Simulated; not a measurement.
Computed properties of CsHgCl3

CsHgCl3:
```
CsHgCl3
1.0
    5.26886     0.00000     0.00000
    0.00000     5.26886     0.00000
    0.00000     0.00000     5.26886
Cs Hg Cl
1 1 3
Cartesian
  0.00000   0.00000   0.00000
  2.63443   2.63443   2.63443
  0.00000   2.63443   2.63443
  2.63443   0.00000   2.63443
  2.63443   2.63443   0.00000
```

Space group Pm-3m (No. 221), cubic perovskite; conventional cell a = 5.269 Å, b = 5.269 Å, c = 5.269 Å, α = 90.00°, β = 90.00°, γ = 90.00°.

Method: DFT-PBEsol with PAW potentials. Structure relaxed to zero pressure with the same functional. Other levels are named where they apply.

### Cell and energy

```
Item                                                          Result
-----------------------------------------------------  -------------
Volume per atom                                             29.25 Å³
Density                                                   4.99 g/cm³
Formation energy from the elements (no fitted shifts)  -1.19 eV/atom
```

### Electronic structure

```
Property                                                                    Result
------------------------------------  --------------------------------------------
Electronic character                                             metallic (no gap)
Density of states at the Fermi level  0.10 states/eV per atom (mean over ±0.08 eV)
Gap with spin–orbit coupling                                       none (metallic)
```

### Mechanics

```
Item                                                                           Value
--------------------------------------------  --------------------------------------
Bulk modulus (Birch–Murnaghan fit)                                          34.2 GPa
Pressure derivative B′                                                           5.2
Elastic constants (relaxed ions, GPa)              C11 = 55.6, C12 = 23.5, C44 = 9.9
Mechanical stability                          stable (all eigenvalues of C positive)
Hill bulk and shear moduli                                         34.2 and 12.0 GPa
Young's modulus                                                             32.3 GPa
Poisson's ratio                                                                 0.34
Debye temperature from the elastic constants                                   168 K
```

### Phonons

```
Item                                           Result
-----------------------------  ----------------------
Highest zone-centre frequency               221 cm^-1
Zone-centre stability          no imaginary mode at Γ
```

Measured values beside these (the calculation is for a static lattice, so differences also hold thermal and zero-point effects unless the basis says static lattice):

```tsv
quantity	measured	PBEsol	basis and source
a (Å)	5.410	5.269	temperature not stated; as given in Roberto L. Moreira, Anderson Dias, Journal of Physics and Chemistry of Solids (2007), arXiv:cond-mat/0703451
```

The workflow started from an entry of the Crystallography Open Database (COD), which files this formula under 2 space groups. Whether it is the stable phase at ambient conditions was not checked. The PBEsol relaxation kept the symmetry of its start. As this level gives no gap, shear constants depend on the k-mesh and smearing (Fermi–Dirac, 0.1 eV here). As this level gives no gap, phonon frequencies hold no LO–TO term and depend on the k-mesh and smearing (Fermi–Dirac, 0.1 eV here). The references are the lowest solids computed at this level, not always the standard phases (solids in place of the gases). Spin–orbit coupling is left out wherever it is not named.

Potentials: the later of the program's two PAW sets.
